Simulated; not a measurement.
System: rock-salt EuO. Method: r²SCAN-D4 (PAW).

Numerical settings: plane-wave cutoff 560 eV, 12×12×12 k mesh, Fermi–Dirac smearing 0.01 eV, spin-polarised with parallel moments, scalar-relativistic PAW data made under PBE.

Computed at the level's own relaxed cell.

Task: Estimate the equilibrium volume per atom, bulk modulus B0, equilibrium lattice constant a and magnetic moment (largest site, within a sphere) that the calculation returns.

Result: 
- equilibrium volume per atom: 15.94 Å³/atom
- bulk modulus B0: 106 GPa
- equilibrium lattice constant a: 5.033 Å
- magnetic moment (largest site, within a sphere): 6.65 μB

Measured, for comparison: equilibrium volume per atom 16.85 Å³/atom, lattice constant a 5.127 Å (10 K, zero-point motion not removed; as tabulated in Steeneken (2012), arXiv:1203.6771); bulk modulus 118 GPa (room temperature, not corrected to a static lattice, our sources range from 92.0 to 118; as tabulated in arXiv:1003.2039). Computed (rounded) less measured: equilibrium volume per atom -5.4 %, bulk modulus not scored (sources differ), lattice constant a -1.8 %.

Note: the gap of the solid is closed in this run; the 4f shell is treated without U or exact exchange, so its levels and filling can be wrong; this level leaves the solid without a gap, although one is measured.

Moments are spin moments.

Spin–orbit coupling is not included; it can open a gap where bands touch, and shift volumes and moduli.

Computing time: very roughly 6 core-minutes.
